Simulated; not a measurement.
**One shape, several levels: C2 (SMILES [C]#[C])**

Wanted: a comparison of 6 runs (HF/6-31G, BLYP/6-31G, HSE06/6-31G, r2SCAN/3-21G, r2SCAN0/6-31G, UMP2/6-31G) of C2. 

The results are computed with an electronic-structure code.

67 further runs of the same task are left out: 28 that didn't finish, 39 set aside as unsound or not needed.

**What is known from experiment.**

Q: What is the electron affinity?
A: Photoelectron imaging of mass-selected C$_2^-$ at 355 nm gives an adiabatic value of $3.2727 \pm 0.0004$ eV, from a fitted band origin [1]. Zero-point energy raises it by roughly 0.005 eV over the difference between the potential minima, well beyond the error bar.

Q: How far above the ground state is the first excited state?
A: The $a\,^3\Pi_u$ term energy $T_e$ is $718.318 \pm 0.001$ cm$^{-1}$, quoted from flame-emission work and used to calibrate the electron affinity [1].

Q: What is the vibrational frequency?
A: The harmonic constant $\omega_e$ of the ground state, quoted from earlier work, is $1854.5 \pm 0.8$ cm$^{-1}$ [1].

Q: How strong is the bond?
A: A measured dissociation energy of 602 kJ/mol is quoted [1]. Counted from the lowest vibrational level, a dissociation energy is about 11 kJ/mol smaller than the well depth.

Q: Where does C$_2$ absorb in the ultraviolet?
A: In neon ice at 6.5 K, the 0–0 transition from the ground state to the $D\,^1\Sigma_u^+$ state (Mulliken system) appears at 232.2 nm [3]. In solid argon, a band assigned to C$_2$ from earlier literature lies at 238.5 nm [2]. The different hosts probably account for the gap.

Sources

[1] "The dicarbon bonding puzzle viewed with photoelectron imaging" (2019, doi:10.1038/s41467-019-13039-y)
[2] "Laboratory experiments on the low temperature formation of carbonaceous grains in the ISM" (2017, arXiv:1710.08445)
[3] "Separate silicate and carbonaceous solids formed from mixed atomic and molecular species diffusing in neon ice" (2020, arXiv:2002.10728)

This is context; the session makes no direct comparison.

### 1 The structure to begin with

The species is C2 (2 atoms), meant as a singlet with charge 0. As SMILES, `[C]#[C]`. The C2–C1 distance was set to 2.902 Å, away from the relaxed value.

### 2 The energy at HF/6-31G (run 1)

Input file in.yaml:

```yaml
basis:
  gaussian:
    orbitals: 6-31G
crystal:
  periodic: [false, false, false]
  atoms:
    - symbol: C
      position_ang: [0.000000, 0.000000, -1.741140]
    - symbol: C
      position_ang: [0.000000, 0.000000, 1.160760]
hamiltonian:
  xc: hf
accuracy: high
```

Launch:

```bash
$ dft run in.yaml --threads 1 --pin off --max-ram 2610MiB --events-out events.jsonl --progress --plain --runs-dir runs
```

The program printed:

```text
Warning: RAYON_NUM_THREADS=1 ignored (pool sized by the plan → 1); use --threads N
Functional definition: HF
  name "HF"
  exchange = exact_x
  correlation = 0
415 factors; integrals over basis functions are off by at most 2.4e-9 eV
mean field evaluation 1: about -2042.0433 eV, gradient 4.6e0 eV
mean field evaluation 2: about -2042.0426 eV, gradient 4.6e0 eV
mean field evaluation 4: about -2042.1677 eV, gradient 3.7e-1 eV
mean field evaluation 8: about -2042.1684 eV, gradient 5.6e-3 eV
mean field evaluation 16: about -2042.1684 eV, gradient 7.2e-8 eV
mean field evaluation 32: about -2042.1693 eV, gradient 8.2e-2 eV
mean field evaluation 64: about -2045.6202 eV, gradient 2.9e0 eV
mean field evaluation 96: about -2045.2569 eV, gradient 2.8e0 eV
mean field evaluation 128: about -2045.4730 eV, gradient 5.0e0 eV
mean field evaluation 160: about -2045.5308 eV, gradient 2.7e-2 eV
mean field evaluation 192: about -2042.1684 eV, gradient 6.6e-3 eV
mean field -2045.87315032 eV, -75.1844515315 hartree, gradient 1.7e-8 eV, S^2 0.000000; 9 other end points of the search recorded, 0 dependent functions left out
reference -2045.87315032 eV, -75.1844515315 hartree; 6, 6 occupied and 12, 12 virtual orbitals, 415 factors
Total energy: -2045.87315032 eV, -75.1844515315 hartree
```

It took 0.22 s on 1 thread of Arm Neoverse V1, shared host.

### 3 The energy at BLYP/6-31G (run 2)

Input file molecule.yaml:

```yaml
crystal:
  periodic: [false, false, false]
  atoms:
    - {symbol: C, position_ang: [0.000000, 0.000000, -1.741140]}
    - {symbol: C, position_ang: [0.000000, 0.000000, 1.160760]}
basis:
  gaussian: {orbitals: 6-31G}
accuracy: high
hamiltonian: {xc: {name: BLYP}}
```

Launch:

```bash
$ dft run molecule.yaml --threads 1 --pin off --max-ram 2610MiB --events-out events.jsonl --progress --plain --runs-dir runs
```

The program printed:

```text
Warning: RAYON_NUM_THREADS=1 ignored (pool sized by the plan → 1); use --threads N
Functional definition: BLYP
  name "BLYP"
  parameter beta = 0.0042
  parameter a = 0.04918
  parameter b = 0.132
  parameter c = 0.2533
  parameter d = 0.349
  exchange = b88_x(beta = beta)
  correlation = lyp_c(a = a, b = b, c = c, d = d)
415 factors; integrals over basis functions are off by at most 2.4e-9 eV
mean field evaluation 1: about -2057.6260 eV, gradient 6.1e0 eV
mean field evaluation 2: about -2057.6891 eV, gradient 4.3e0 eV
mean field evaluation 4: about -2057.7560 eV, gradient 2.4e-1 eV
mean field evaluation 8: about -2057.7496 eV, gradient 1.0e0 eV
mean field evaluation 16: about -2057.7540 eV, gradient 6.3e-9 eV
mean field evaluation 32: about -2056.9149 eV, gradient 1.4e0 eV
mean field evaluation 64: about -2057.7539 eV, gradient 5.1e-1 eV
mean field -2057.75402268 eV, -75.6210655377 hartree, gradient 8.9e-9 eV, S^2 0.000000; 6 other end points of the search recorded, 0 dependent functions left out
reference -2057.75405656 eV, -75.6210667827 hartree; 6, 6 occupied and 12, 12 virtual orbitals, 415 factors
Total energy: -2057.75405656 eV, -75.6210667827 hartree
```

Run time: 1 s. Hardware: 1 thread of Arm Neoverse V1, shared host.

Runs 3 to 5 aren't shown in full; the table further down has their settings and results.

### 4 A single-point energy at UMP2/6-31G (run 6)

Input file input.yaml:

```yaml
crystal:
  periodic: [false, false, false]
  atoms:
    - {symbol: C, position_ang: [0.000000, 0.000000, -1.741140]}
    - {symbol: C, position_ang: [0.000000, 0.000000, 1.160760]}
basis:
  gaussian: {orbitals: 6-31G}
magnetization: {spin_polarized: true, initial_magnetization: 0}
correlation: {method: mp2, frozen_orbitals: {C: 1}}
accuracy: high
```

Launch:

```bash
$ dft run input.yaml --threads 1 --pin off --max-ram 2610MiB --events-out events.jsonl --progress --plain --runs-dir runs
```

The program printed (excerpt; [...] marks lines left out):

```text
Warning: RAYON_NUM_THREADS=1 ignored (pool sized by the plan → 1); use --threads N
Functional definition: HF
  name "HF"
[...]
415 factors; integrals over basis functions are off by at most 2.4e-9 eV
[...]
mean field -2050.54729095 eV, -75.3562230316 hartree, gradient 5.8e-9 eV, S^2 2.004291; 30 other end points of the search recorded, 0 dependent functions left out
2 core orbitals not correlated: weight in the atoms' cores, before any rotation towards them, 1.000 or more for the frozen orbitals, at most 0.000 for the correlated occupied ones
reference -2050.54729095 eV, -75.3562230316 hartree; 4, 4 occupied and 12, 12 virtual orbitals, 415 factors
second order -1.30572493 eV of doubles, -0.00000000 eV of singles
Total energy: -2051.85301589 eV, -75.4042075378 hartree
```

Wall time 0.86 s (1 thread of Arm Neoverse V1, shared host).

### 5 The series

| run | level | frozen core orbitals | energy (Eh) | wall time |
| --- | --- | --- | --- | --- |
| 1 | HF/6-31G | – | -75.184452 | 0.22 s |
| 2 | BLYP/6-31G | – | -75.621067 | 1 s |
| 3 | HSE06/6-31G | – | -75.477248 | 0.85 s |
| 4 | r2SCAN/3-21G | – | -75.155009 | 2.5 s |
| 5 | r2SCAN0/6-31G | – | -75.504080 | 4.5 s |
| 6 | UMP2/6-31G | 2 | -75.404208 | 0.86 s |

### 6 Results

| quantity | value |
| --- | --- |
| run 6: total energy | -75.40421 Eh |
| run 6: correlation energy (2 core orbitals frozen) | -48.0 mEh |
| run 6: ⟨S²⟩ of the reference determinant | 2.004 |

**Reading.** Totals of different functionals can't be ranked against each other. In runs 1, 2, 3, 4, 5 a closed-shell determinant meets a far-stretched bond, which it describes badly. Spin contamination of the reference: run 6 ⟨S²⟩ = 2.00. Where it is this large, the reference is a mixture of spin states, and values that rest on it are in doubt. All runs together took 10 s, the longest 4.5 s.
